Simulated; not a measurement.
Results of RPBE (PAW) for spinel ZnGa₂O₄.

Settings: plane-wave cutoff 520 eV, 8×8×8 k mesh, Fermi–Dirac smearing 0.01 eV, scalar-relativistic PAW data made under PBE.

Energies at three volumes about the minimum:

```json
[
 {"V (Å³/atom)": "10.856", "E − E_lowest (meV/atom)": "2.23"},
 {"V (Å³/atom)": "11.078", "E − E_lowest (meV/atom)": "0.00"},
 {"V (Å³/atom)": "11.299", "E − E_lowest (meV/atom)": "2.07"}
]
```

**Question.** Fit a parabola by hand: where is the minimum, what lattice constant follows, and what is the bulk modulus?

**Answer.** Slopes: (0.00 − 2.23)/(11.078 − 10.856) = -10.045 and (2.07 − 0.00)/(11.299 − 11.078) = 9.367 meV/Å³. Curvature E″ = 2 × (9.367 − (-10.045))/(11.299 − 10.856) = 87.639 meV/Å⁶. From the middle of the first interval, the slope vanishes at V0 = 10.9670 − (-10.045)/87.639 = 11.082 Å³/atom. B = V0 E″ = 11.082 × 87.639 meV/Å³ × 0.1602 GPa per meV/Å³ = 156 GPa. With 56 atoms in the cube, a = (56 × 11.082)^(1/3) = 8.530 Å. The full Birch–Murnaghan fit to all volumes gives V0 = 11.078 Å³/atom and B0 = 155 GPa.

Shape and atoms are relaxed at each volume.

Measured, for comparison: lattice constant a 8.336 Å (temperature not stated, no zero-point or thermal correction; as tabulated in Errandonea et al. (2009), arXiv:1005.0264).

Note: the bulk modulus comes from volumes at which shape and atoms were relaxed.

The program is an electronic-structure code.
